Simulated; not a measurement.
Results of revPBE (plane waves, PAW) for rock-salt SrTe.

Numerical settings: plane-wave cutoff 520 eV, 10×10×10 k mesh, Fermi–Dirac smearing 0.01 eV, scalar-relativistic PAW data made under PBE.

Cell (relaxed at this level):

```yaml
crystal:
  lattice:
    - [0.00000, 3.39560, 3.39560]
    - [3.39560, 0.00000, 3.39560]
    - [3.39560, 3.39560, 0.00000]
  atoms:
    - { symbol: Sr, position: [0.00000, 0.00000, 0.00000] }
    - { symbol: Te, position: [0.50000, 0.50000, 0.50000] }
```

### Question
Estimate the smallest direct gap on the k points sampled, bulk modulus B0, band gap and Γ–Γ gap that the calculation returns.

### Answer

smallest direct gap on the k points sampled: 2.63 eV
bulk modulus B0: 29.6 GPa
band gap: 1.94 eV
Γ–Γ gap: 2.74 eV

Measured, for comparison: bulk modulus 39.5 GPa (temperature not stated, no zero-point or thermal correction; as tabulated in Roshan et al. (2021), arXiv:2110.13857). Computed (rounded) less measured: bulk modulus -25 %.

Spin–orbit coupling is not included; with these elements it can move the gap by several tenths of an eV or more.
